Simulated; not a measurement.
**O³⁺ in [He] 2s2 2p1: an all-electron calculation**

Aim: the levels, the sizes of the orbitals and the parts of the energy of the oxygen ion O3+.

The numbers are computed with a radial shooting solver on a logarithmic mesh, Libxc functionals (non-relativistic Kohn-Sham, r2SCAN, spin-polarised, spherical densities, point nucleus; open shells are filled with parallel spins first), except any that are marked as measured or tabulated.

## 1. Starting point

* element: oxygen (Z = 8)
* charge: +3
* electrons: 5
* configuration: [He] 2s2 2p1

The outer shells:

O³⁺
```
[He] core
2s [↑↓]
2p [↑ ][  ][  ]
```

## 2. The run

Settings of this run:

```text
Z 8
configuration [He] 2s2 2p1 3s0 3p0
relativity non-relativistic
functional r2scan,r2scan
spin polarised
nucleus point
```

Run with:

```bash
> python run_ks.py task.json out
```

This one command runs every case of the session in turn.

**Question.** What will this run give?

The runs gave:

| quantity | value |
| --- | --- |
| total energy | -71.17002 hartree |
| exchange-correlation share of it | 9.42 % |
| −T/E | 0.9983 |
| highest occupied level | 2p up, -66.337 eV |
| most extended occupied level | 2s down, <r> = 0.988 bohr |
| radius at density 0.001 e/bohr³ | 2.33 bohr |
| maxima of the radial density | 2 |
| ionisation energy, NIST | 77.414 (exp.) eV |

What this shows: The radial density shows 2 maxima for 2 occupied principal shells. The ratio −T/E is 0.9983; for a non-relativistic Coulomb system it is 1 up to the kinetic part of correlation. The top level binds by 66.337 eV, 86 % of the NIST ionisation energy of 77.414 eV; the potential of a semilocal functional falls off too fast, so its top eigenvalue is too shallow. Open shells are spherical and high-spin; term and fine-structure splittings are not resolved.

**Sources of the measured values.**

From NIST: ionisation energy of O³⁺ 77.4135 eV.

Run time: the run behind this took 0.1 s of wall time on one thread of Intel Xeon Platinum 8259CL. The host was shared with other jobs, which can slow a run.
